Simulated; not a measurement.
**Property card for Ti**

Ti:
```xyz
2
Lattice="2.9020 0.0000 0.0000 -1.4510 2.5132 0.0000 0.0000 0.0000 4.5855" Properties=species:S:1:pos:R:3 pbc="T T T"
Ti     0.0000     1.6755     3.4391
Ti     1.4510     0.8377     1.1464
```

Space group P6_3/mmc (No. 194), hcp (Mg type); conventional cell a = 2.9020 Å, b = 2.9020 Å, c = 4.5855 Å, α = 90.00°, β = 90.00°, γ = 120.00°.

Method: DFT-PBEsol with PAW potentials. Structure relaxed to zero pressure with the same functional. Other levels are named where they apply.

**Cell and energy**

```yaml
volume_per_atom: 16.72 Å³
density: 4.75 g/cm³
```

**Electronic structure**

```yaml
electronic_character: metallic (no gap)
Density of states at the Fermi level: 0.88 states/eV per atom (mean over ±0.08 eV)
```

**Mechanics**

```yaml
Bulk modulus (Birch–Murnaghan fit): 119 GPa
Pressure derivative B′: 3.5
Elastic constants (relaxed ions, GPa): C11 = 167, C12 = 104, C13 = 82.9, C33 = 198, C44 = 38.7
mechanical_stability: stable (all eigenvalues of C positive)
hill_bulk_and_shear_moduli: 119 and 38.5 GPa
Young's modulus: 104 GPa
Poisson's ratio: 0.35
debye_temperature_from_the_elastic_constants: 373 K
```

Measured values beside these (the calculation is for a static lattice, so differences also hold thermal and zero-point effects unless the basis says static lattice):

```tsv
quantity	measured	PBEsol	basis and source
V (Å³/atom)	17.50	16.72	static lattice; 0 K; as given in K. Lejaeghere, V. Van Speybroeck, G. Van Oost et al., Critical reviews in solid state and materials sciences (2013), arXiv:1204.2733
B₀ (GPa)	108	119	static lattice; 0 K; zero-point energy and finite temperature contributions removed; as given in Vázquez-Parga, Fernández-Martínez, Viñes, J. Chem. Theory Comput. (2023), doi:10.1021/acs.jctc.3c00612
C11 (GPa)	176	167	0 K or low temperature; 4 K; as given in Alberto Ferrari, Malte Schröder, Yury Lysogorskiy et al., Modelling and Simulation in Materials Science and Engineering (2019), arXiv:1905.01197
C12 (GPa)	87.0	104	0 K or low temperature; 4 K; as given in Alberto Ferrari, Malte Schröder, Yury Lysogorskiy et al., Modelling and Simulation in Materials Science and Engineering (2019), arXiv:1905.01197
C13 (GPa)	68.0	82.9	0 K or low temperature; 4 K; as given in Alberto Ferrari, Malte Schröder, Yury Lysogorskiy et al., Modelling and Simulation in Materials Science and Engineering (2019), arXiv:1905.01197
C33 (GPa)	191	198	0 K or low temperature; 4 K; as given in Alberto Ferrari, Malte Schröder, Yury Lysogorskiy et al., Modelling and Simulation in Materials Science and Engineering (2019), arXiv:1905.01197
C44 (GPa)	51.0	38.7	0 K or low temperature; 4 K; as given in Alberto Ferrari, Malte Schröder, Yury Lysogorskiy et al., Modelling and Simulation in Materials Science and Engineering (2019), arXiv:1905.01197
```

The cell was relaxed with PBEsol under the symmetry of its start. The run is not spin-polarised. As this level gives no gap, shear constants depend on the k-mesh and smearing (Fermi–Dirac, 0.1 eV here). Axis ratios of metals converge slowly with the k-mesh, so a and c are less sure than the volume. On the denser mesh and wider smearing of the elastic run this cell carries a stress of 0.3 GPa.

Potentials: the later of the program's two PAW sets.
